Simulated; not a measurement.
**AlMgH2 (quartet): one geometry, many settings at scale of all distances = 1.000**

Aim: run AlMgH2 (quartet) at one geometry under a spread of methods and options, and see what each costs and gives.

The runs use an electronic-structure code, Gaussian basis; the settings change from run to run.

16 further runs of the same task are left out: 15 that didn't finish, 1 set aside as unsound or not needed. Runs told in other sessions of the task aren't counted.

## (1) What is computed

The geometry derives from a PBE0/def2-TZVP stationary point (not a proven minimum). All distances are scaled together.

4 atoms, charge 0, spin multiplicity 4.

Atoms are counted from 1 here; the program's logs count them from 0.

Bond lengths: Al1–H3 1.585 Å, Al1–H4 1.685 Å, Mg2–H4 1.892 Å. Angles: H3–Al1–H4 120.6°, Al1–H4–Mg2 97.5°.

## (2) HF (ROHF)/6-31++G**

The input, in.yaml:

```yaml
crystal:
  periodic: [false, false, false]
  atoms:
    - {symbol: Al, position_ang: [0.000000, 0.056189, 1.220938]}
    - {symbol: Mg, position_ang: [0.000000, -0.001415, -1.471349]}
    - {symbol: H, position_ang: [0.000000, -0.327222, 2.759073]}
    - {symbol: H, position_ang: [0.000000, -1.142799, 0.037065]}
basis:
  gaussian: {orbitals: "6-31++G**"}
magnetization: {spin_polarized: false, initial_magnetization: 3}
hamiltonian: {xc: hf}
accuracy: high
output: {orbitals: {seedname: orbitals}}
```

Command:

```console
$ dft run in.yaml --threads 1 --pin off --events-out ev --progress --plain --max-ram 2393MiB
```

Standard output:

```text
Functional definition: HF
  name "HF"
  cite "Fock, Z. Phys. 61, 126 (1930) doi:10.1007/BF01340294"
  parent pbe
  exchange = exact_x
  correlation = 0
1035 factors; integrals over basis functions are off by at most 3.8e-9 eV
mean field evaluation 1: about -12041.5295 eV, gradient 8.6e0 eV
mean field evaluation 2: about -12041.5832 eV, gradient 8.7e0 eV
mean field evaluation 4: about -12043.1874 eV, gradient 1.3e0 eV
mean field evaluation 8: about -12043.2233 eV, gradient 3.2e-3 eV
mean field evaluation 16: about -12043.2233 eV, gradient 1.5e-8 eV
mean field -12043.22329807 eV, -442.5802930142 hartree, gradient 1.5e-8 eV, S^2 3.750000; 1 other end points of the search recorded, 0 dependent functions left out
reference -12043.22329807 eV, -442.5802930142 hartree; 15, 12 occupied and 43, 46 virtual orbitals, 1035 factors
Total energy: -12043.22329807 eV, -442.5802930142 hartree
```

It took 1.2 s on 1 thread of AMD EPYC 7B13, shared host.

## (3) CCSD(T) on ROHF/def2-mTZVP

Changes to in.yaml since step 2:

```diff
@@ -8,6 +8,6 @@
 basis:
-  gaussian: {orbitals: "6-31++G**"}
+  gaussian: {orbitals: def2-mTZVP}
 magnetization: {spin_polarized: false, initial_magnetization: 3}
-hamiltonian: {xc: hf}
-accuracy: high
-output: {orbitals: {seedname: orbitals}}
+correlation: {method: ccsd_t, electrons: outside_noble_gas}
+scf: {lower_state_search: off}
+output: {forces: true}
```

Launched as before.

Standard output, cut to the lines that bear on the results:

```text
Functional definition: HF
  name "HF"
  cite "Fock, Z. Phys. 61, 126 (1930) doi:10.1007/BF01340294"
  parent pbe
[...]
412 factors; integrals over basis functions are off by at most 6.3e-4 eV
[...]
mean field -12043.38850565 eV, -442.5863642805 hartree, gradient 2.2e-6 eV, S^2 3.750000; 0 other end points of the search recorded, 0 dependent functions left out
10 core orbitals not correlated: weight in the atoms' cores, before any rotation towards them, 1.000 or more for the frozen orbitals, at most 0.000 for the correlated occupied ones
reference -12043.38850565 eV, -442.5863642805 hartree; 5, 2 occupied and 27, 30 virtual orbitals, 412 factors
second order -1.29979669 eV of doubles, -0.02006727 eV of singles
cycle   1  -1.63354420 eV  change   -3.1e-1 eV  update   5.7e-2
[...]
cycle  13  -1.81981830 eV  change    3.9e-7 eV  update   5.3e-7
perturbative correction -0.04455377 eV, -0.0016373208 hartree
[...]
Total energy: -12045.25287772 eV, -442.6548786905 hartree
Atom 0 at     0.000000     0.056189     1.220938 Å, force     0.000000     0.187303     0.177605 eV/Å
Atom 1 at     0.000000    -0.001415    -1.471349 Å, force    -0.000000    -0.065352    -0.170834 eV/Å
Atom 2 at     0.000000    -0.327222     2.759073 Å, force     0.000000    -0.072813     0.127717 eV/Å
Atom 3 at     0.000000    -1.142799     0.037065 Å, force     0.000000    -0.049138    -0.134488 eV/Å
Dipole moment:    -0.000000     0.109882    -0.969901 e Å
Checks for a lower state left out: starts, cluster_reference, orbital_swaps, neighbouring_geometries, increment
```

Run time: 1.4 s. Hardware: 1 thread of AMD EPYC 7B13, shared host.

From the report: correlation -1.8644 eV; T1 0.023; largest double amplitude 0.03.

## (4) CASSCF(13,8)/6-31G

Changes to in.yaml since step 3:

```diff
@@ -8,6 +8,4 @@
 basis:
-  gaussian: {orbitals: def2-mTZVP}
+  gaussian: {orbitals: 6-31G, fitting: {mean_field: def2-universal-jkfit}}
 magnetization: {spin_polarized: false, initial_magnetization: 3}
-correlation: {method: ccsd_t, electrons: outside_noble_gas}
-scf: {lower_state_search: off}
-output: {forces: true}
+correlation: {active_space: {window: {electrons: 13, orbitals: 8}, states: [{multiplicity: 4, weights: [0.5, 1, 1]}]}}
```

The command is unchanged.

Standard output:

```text
Functional definition: HF
  name "HF"
  cite "Fock, Z. Phys. 61, 126 (1930) doi:10.1007/BF01340294"
  parent pbe
  exchange = exact_x
  correlation = 0
276 factors; integrals over basis functions are off by at most 9.5e-2 eV
mean field evaluation 1: about -12041.1876 eV, gradient 7.6e0 eV
mean field evaluation 2: about -12042.2263 eV, gradient 2.7e0 eV
mean field evaluation 4: about -12042.4051 eV, gradient 1.6e-1 eV
mean field -12042.40579419 eV, -442.5502503008 hartree, gradient 2.5e-6 eV, S^2 3.750000; 0 other end points of the search recorded, 0 dependent functions left out
reference -12042.40579419 eV, -442.5502503008 hartree; 15, 12 occupied and 15, 18 virtual orbitals, 276 factors
state -12041.57060599 eV, -442.5195577005 hartree
state -12037.07686272 eV, -442.3544156811 hartree
state -12035.76258686 eV, -442.3061169343 hartree
Total energy: -12037.44990103 eV, -442.3681245863 hartree
```

Run time: 0.57 s. Hardware: 1 thread of AMD EPYC 7B13, shared host.

From the report: 56 determinants; active occupations (of the averaged states) 2.00, 2.00, 2.00, 2.00, 1.40, 1.40, 1.20, 1.00.

## (5) HF (ROHF)/6-31G

The input, in.yaml:

```yaml
crystal:
  periodic: [false, false, false]
  atoms:
    - {symbol: Al, position_ang: [0.000000, 0.056189, 1.220938]}
    - {symbol: Mg, position_ang: [0.000000, -0.001415, -1.471349]}
    - {symbol: H, position_ang: [0.000000, -0.327222, 2.759073]}
    - {symbol: H, position_ang: [0.000000, -1.142799, 0.037065]}
basis:
  gaussian: {orbitals: 6-31G}
magnetization: {spin_polarized: false, initial_magnetization: 3}
hamiltonian: {xc: hf}
output: {forces: true, orbitals: {seedname: orbitals}}
```

Launched as before.

Standard output, cut to the lines that bear on the results:

```text
Functional definition: HF
  name "HF"
  cite "Fock, Z. Phys. 61, 126 (1930) doi:10.1007/BF01340294"
  parent pbe
[...]
334 factors; integrals over basis functions are off by at most 1.4e-4 eV
[...]
mean field -12042.40603224 eV, -442.5502590487 hartree, gradient 1.6e-5 eV, S^2 3.750000; 1 other end points of the search recorded, 0 dependent functions left out
[...]
reference -12042.40603224 eV, -442.5502590487 hartree; 15, 12 occupied and 15, 18 virtual orbitals, 334 factors
Total energy: -12042.40603224 eV, -442.5502590487 hartree
Atom 0 at     0.000000     0.056189     1.220938 Å, force     0.000000     0.165454     0.594219 eV/Å
Atom 1 at     0.000000    -0.001415    -1.471349 Å, force    -0.000000    -0.062642    -0.559989 eV/Å
Atom 2 at     0.000000    -0.327222     2.759073 Å, force    -0.000000    -0.055948     0.079424 eV/Å
Atom 3 at     0.000000    -1.142799     0.037065 Å, force    -0.000000    -0.046863    -0.113654 eV/Å
Dipole moment:     0.000000     0.117100    -0.581603 e Å
```

Wall time 0.39 s (1 thread of AMD EPYC 7B13, shared host).

## (6) CCSD on UHF/6-31G

Changes to in.yaml since step 5:

```diff
@@ -9,4 +9,3 @@
   gaussian: {orbitals: 6-31G}
-magnetization: {spin_polarized: false, initial_magnetization: 3}
-hamiltonian: {xc: hf}
-output: {forces: true, orbitals: {seedname: orbitals}}
+magnetization: {spin_polarized: true, initial_magnetization: 3}
+correlation: {method: ccsd, electrons: outside_noble_gas}
```

The command is unchanged.

Standard output, cut to the lines that bear on the results:

```text
Functional definition: HF
  name "HF"
  cite "Fock, Z. Phys. 61, 126 (1930) doi:10.1007/BF01340294"
  parent pbe
[...]
334 factors; integrals over basis functions are off by at most 1.4e-4 eV
[...]
mean field -12042.42785625 eV, -442.5510610666 hartree, gradient 1.2e-6 eV, S^2 3.753766; 3 other end points of the search recorded, 0 dependent functions left out
determinant -12042.42785625 eV, -442.5510610666 hartree, with singles and doubles -12043.97596013 eV, -442.6079528346 hartree
determinant -12040.49579660 eV, -442.4800591840 hartree, with singles and doubles -12041.91578524 eV, -442.5322428041 hartree
determinant -12039.92211972 eV, -442.4589769472 hartree, with singles and doubles -12041.57280671 eV, -442.5196385755 hartree
determinant -12039.10828925 eV, -442.4290692292 hartree, with singles and doubles -12040.65317207 eV, -442.4858426259 hartree
10 core orbitals not correlated: weight in the atoms' cores, before any rotation towards them, 1.000 or more for the frozen orbitals, at most 0.000 for the correlated occupied ones
reference -12042.42785625 eV, -442.5510610666 hartree; 5, 2 occupied and 15, 18 virtual orbitals, 334 factors
second order -1.05534009 eV of doubles, -0.00000000 eV of singles
cycle   1  -1.54803390 eV  change    7.0e-5 eV  update   4.8e-4
[...]
cycle   7  -1.54791148 eV  change   -4.7e-6 eV  update   1.7e-6
Total energy: -12043.97576773 eV, -442.6079457642 hartree
```

Run time: 0.97 s. Hardware: 1 thread of AMD EPYC 7B13, shared host.

From the report: ⟨S²⟩ of the determinant 3.754 (pure quartet: 3.75); correlation -1.5479 eV; T1 0.023; largest double amplitude 0.05.

## (7) CCSD/6-31G

Changes to in.yaml since step 6:

```diff
@@ -10,2 +10,3 @@
 magnetization: {spin_polarized: true, initial_magnetization: 3}
-correlation: {method: ccsd, electrons: outside_noble_gas}
+hamiltonian: {xc: {name: PBE0}}
+correlation: {method: ccsd, electrons: valence}
```

The command is unchanged.

Standard output, cut to the lines that bear on the results:

```text
Functional definition: PBE0
  name "PBE0"
  cite "Adamo & Barone, J. Chem. Phys. 110, 6158 (1999) doi:10.1063/1.478522"
  cite "Perdew, Burke & Ernzerhof, Phys. Rev. Lett. 77, 3865 (1996) doi:10.1103/PhysRevLett.77.3865"
  parent pbe
[...]
334 factors; integrals over basis functions are off by at most 1.4e-4 eV
[...]
mean field -12063.45871320 eV, -443.3239308042 hartree, gradient 2.5e-6 eV, S^2 3.751142; 0 other end points of the search recorded, 0 dependent functions left out
6 core orbitals not correlated, not the lowest: weight in the atoms' cores, before any rotation towards them, 1.000 or more for the frozen orbitals, at most 0.000 for the correlated occupied ones
reference -12042.18776043 eV, -442.5422377077 hartree; 9, 6 occupied and 15, 18 virtual orbitals, 334 factors
second order -1.26119742 eV of doubles, -0.14270102 eV of singles
cycle   1  -1.68011633 eV  change   -2.8e-1 eV  update   5.4e-2
[...]
cycle   9  -1.82949179 eV  change    6.5e-6 eV  update   1.7e-5
Total energy: -12044.01725221 eV, -442.6094702908 hartree
```

It took 1.4 s on 1 thread of AMD EPYC 7B13, shared host.

From the report: ⟨S²⟩ of the determinant 3.751 (pure quartet: 3.75); correlation -1.8295 eV; T1 0.016; largest double amplitude 0.05. The orbitals are Kohn-Sham ones, so correlation energy and T1 don't compare with those on Hartree-Fock orbitals.

## (8) MP2 on UHF/6-31G*

Changes to in.yaml since step 7:

```diff
@@ -8,5 +8,5 @@
 basis:
-  gaussian: {orbitals: 6-31G}
+  gaussian: {orbitals: "6-31G*"}
 magnetization: {spin_polarized: true, initial_magnetization: 3}
-hamiltonian: {xc: {name: PBE0}}
-correlation: {method: ccsd, electrons: valence}
+hamiltonian: {pseudopotentials: {relativity: scalar}}
+correlation: {method: mp2, electrons: all}
```

The command is unchanged.

Standard output:

```text
Functional definition: HF
  name "HF"
  cite "Fock, Z. Phys. 61, 126 (1930) doi:10.1007/BF01340294"
  parent pbe
  exchange = exact_x
  correlation = 0
366 factors; integrals over basis functions are off by at most 6.5e-4 eV
mean field evaluation 1: about -12060.0195 eV, gradient 7.5e0 eV
mean field evaluation 2: about -12060.0572 eV, gradient 7.5e0 eV
mean field evaluation 4: about -12061.4878 eV, gradient 1.4e0 eV
mean field evaluation 8: about -12061.5720 eV, gradient 6.6e-3 eV
mean field -12061.57205246 eV, -443.2545973007 hartree, gradient 2.7e-6 eV, S^2 3.753337; 0 other end points of the search recorded, 0 dependent functions left out
reference -12061.57205246 eV, -443.2545973007 hartree; 15, 12 occupied and 27, 30 virtual orbitals, 366 factors
second order -1.92912537 eV of doubles, -0.00000000 eV of singles
Total energy: -12063.50117783 eV, -443.3254913506 hartree
Relativity: scalar
```

It took 0.36 s on 1 thread of AMD EPYC 7B13, shared host.

From the report: ⟨S²⟩ of the determinant 3.753 (pure quartet: 3.75).

## (9) MRCISD+Q(relaxed)(7,8)/STO-3G

The input, in.yaml:

```yaml
crystal:
  periodic: [false, false, false]
  atoms:
    - {symbol: Al, position_ang: [0.000000, 0.056189, 1.220938]}
    - {symbol: Mg, position_ang: [0.000000, -0.001415, -1.471349]}
    - {symbol: H, position_ang: [0.000000, -0.327222, 2.759073]}
    - {symbol: H, position_ang: [0.000000, -1.142799, 0.037065]}
basis:
  gaussian: {orbitals: STO-3G}
magnetization: {spin_polarized: false, initial_magnetization: 3}
correlation: {method: fic_mrcisd_q_relaxed, electrons: outside_noble_gas, active_space: {window: {electrons: 7, orbitals: 8}}}
scf: {lower_state_search: off}
```

Same command.

Standard output, cut to the lines that bear on the results:

```text
Functional definition: HF
  name "HF"
  cite "Fock, Z. Phys. 61, 126 (1930) doi:10.1007/BF01340294"
  parent pbe
[...]
201 factors; integrals over basis functions are off by at most 6.1e-4 eV
[...]
mean field -11891.24582817 eV, -436.9952240092 hartree, gradient 3.8e-6 eV, S^2 3.750000; 0 other end points of the search recorded, 0 dependent functions left out
reference -11891.24582817 eV, -436.9952240092 hartree; 15, 12 occupied and 5, 8 virtual orbitals, 201 factors
state -11892.24730484 eV, -437.0320275980 hartree
contracted CI cycle   1: correlation 0.00000000 eV, 0.0000000000 hartree, residual 2.21e0 eV
contracted CI cycle   2: correlation -0.21042337 eV, -0.0077329161 hartree, residual 7.10e-1 eV
contracted CI cycle   3: correlation -0.23805735 eV, -0.0087484461 hartree, residual 3.07e-1 eV
contracted CI cycle   4: correlation -0.24142134 eV, -0.0088720707 hartree, residual 1.44e-1 eV
contracted CI cycle   5: correlation -0.24213859 eV, -0.0088984289 hartree, residual 6.12e-2 eV
contracted CI cycle   6: correlation -0.24226995 eV, -0.0089032563 hartree, residual 2.68e-2 eV
contracted CI cycle   7: correlation -0.24229487 eV, -0.0089041722 hartree, residual 1.17e-2 eV
contracted CI cycle   8: correlation -0.24229932 eV, -0.0089043357 hartree, residual 4.92e-3 eV
contracted CI cycle   9: correlation -0.24230013 eV, -0.0089043657 hartree, residual 2.10e-3 eV
contracted CI cycle  10: correlation -0.24230028 eV, -0.0089043712 hartree, residual 8.17e-4 eV
state -11892.24730484 eV, -437.0320275980 hartree; corrected -11892.49384126 eV, -437.0410876444 hartree
Total energy: -11892.49384126 eV, -437.0410876444 hartree
Checks for a lower state left out: stability, starts, cluster_reference, orbital_swaps, neighbouring_geometries, increment
```

Run time: 3.7 s. Hardware: 1 thread of AMD EPYC 7B13, shared host.

From the report: 882 determinants; active occupations 1.98, 1.97, 1.00, 1.00, 1.00, 0.03, 0.02, 0.01.

## (10) CCSDT on ROHF/6-31G

The input, in.yaml:

```yaml
crystal:
  periodic: [false, false, false]
  atoms:
    - {symbol: Al, position_ang: [0.000000, 0.056189, 1.220938]}
    - {symbol: Mg, position_ang: [0.000000, -0.001415, -1.471349]}
    - {symbol: H, position_ang: [0.000000, -0.327222, 2.759073]}
    - {symbol: H, position_ang: [0.000000, -1.142799, 0.037065]}
basis:
  gaussian: {orbitals: 6-31G, fitting: {mean_field: def2-universal-jkfit}}
magnetization: {spin_polarized: false, initial_magnetization: 3}
hamiltonian: {pseudopotentials: {relativity: scalar}}
correlation: {method: ccsdt, electrons: outside_noble_gas, diis_vectors: 1}
accuracy: high
scf: {omitted_lower_state_checks: [cluster_reference]}
```

The command is unchanged.

Standard output, cut to the lines that bear on the results:

```text
Functional definition: HF
  name "HF"
  cite "Fock, Z. Phys. 61, 126 (1930) doi:10.1007/BF01340294"
  parent pbe
[...]
276 factors; integrals over basis functions are off by at most 9.5e-2 eV
[...]
mean field -12060.82391607 eV, -443.2271037955 hartree, gradient 5.3e-8 eV, S^2 3.750000; 0 other end points of the search recorded, 0 dependent functions left out
10 core orbitals not correlated: weight in the atoms' cores, before any rotation towards them, 1.000 or more for the frozen orbitals, at most 0.000 for the correlated occupied ones
reference -12060.82391607 eV, -443.2271037955 hartree; 5, 2 occupied and 15, 18 virtual orbitals, 276 factors
second order -1.06016451 eV of doubles, -0.01304822 eV of singles
cycle   1  -1.37815570 eV  change   -3.0e-1 eV  update   6.3e-2
[...]
cycle  48  -1.62394095 eV  change  -1.2e-10 eV  update  6.8e-10
Total energy: -12062.44785702 eV, -443.2867825247 hartree
Relativity: scalar
Checks for a lower state left out: cluster_reference
```

It took 1.9 s on 1 thread of AMD EPYC 7B13, shared host.

From the report: correlation -1.6239 eV; T1 0.025; largest double amplitude 0.05.

## (11) The runs in one table

Where basis and cores are those of an earlier FCI/6-31G run (-12044.0279 eV), and the records show the same count of frozen orbitals and kind of state, the miss against it is given; a blank cell means that this couldn't be shown.

```tsv
level	correlated	functions	energy (eV)	from FCI (meV)	time
HF (ROHF)/6-31++G**		58	-12043.2233		1.2 s
CCSD(T) on ROHF/def2-mTZVP	outside noble gas	42	-12045.2529		1.4 s
CASSCF(13,8)/6-31G (mean of several states)		30	-12037.4499		0.57 s
HF (ROHF)/6-31G		30	-12042.4060	1621.8	0.39 s
CCSD on UHF/6-31G	outside noble gas	30	-12043.9758	52.1	0.97 s
CCSD/6-31G (on PBE0 orbitals)	valence	30	-12044.0173		1.4 s
MP2 on UHF/6-31G* (relativity set)	all	42	-12063.5012		0.36 s
MRCISD+Q(relaxed)(7,8)/STO-3G	outside noble gas	20	-11892.4938		3.7 s
CCSDT on ROHF/6-31G (relativity set)	outside noble gas	30	-12062.4479		1.9 s
```

## (12) Results

```
quantity                                       value
    runs                                           9
quickest  MP2 on UHF/6-31G* (relativity set), 0.36 s
 slowest        MRCISD+Q(relaxed)(7,8)/STO-3G, 3.7 s
```

**Reading.** Total energies in different bases, with other cores or another treatment of relativity can't be set against each other. MRCISD+Q(relaxed)(7,8)/STO-3G took 10 times as long as MP2 on UHF/6-31G* (relativity set); the jobs differ in more than the method. Hartree-Fock, CASSCF and CASCI lack dynamic correlation by design.
